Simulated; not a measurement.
Property card for Se

Se:
```
CELL_PARAMETERS angstrom
      4.06475     0.00000     0.00000
     -2.03237     3.52017     0.00000
      0.00000     0.00000     5.13089
ATOMIC_POSITIONS crystal
  Se 0.24744 0.00000 0.83333
  Se 0.00000 0.24744 0.16667
  Se 0.75256 0.75256 0.50000
```

Space group P3_121 (No. 152), trigonal Se type; conventional cell a = b = 4.065 Å, c = 5.131 Å, α = β = 90.00°, γ = 120.00°.

Method: the unnamed program at the PBE+D3(BJ) level (PAW). Geometry: relaxed at this level of theory. Other levels are named where they apply.

Cell and energy:

| Quantity | Value |
|---|---|
| Volume per atom | 24.47 Å³ |
| Density | 5.36 g/cm³ |

Electronic structure:

| Item | Result |
|---|---|
| Band gap | 0.46 eV (indirect) |
| Valence-band maximum | on the L–H line, 77 % of the way from L |
| Conduction-band minimum | at H (2 equivalent valleys) |
| Smallest direct gap on the standard path | 0.53 eV |

Measured values beside these (the calculation is for a static lattice, so differences also hold thermal and zero-point effects unless the basis says static lattice):

| quantity | measured | PBE+D3(BJ) | basis and source |
|---|---|---|---|
| gap (eV) | 1.95 | 0.46 (no spin–orbit coupling) | optical gap; temperature not stated; as given in Hadeel Moustafa, Jiban Kangsabanik, Fabian Bertoldo et al., Physical Review Materials (2024), arXiv:2306.05092 |

Symmetry was held in the PBE+D3(BJ) relaxation. Scalar-relativistic: spin–orbit coupling is off unless named, which matters more the heavier the elements.

Potentials: the earlier of the program's two PAW sets.
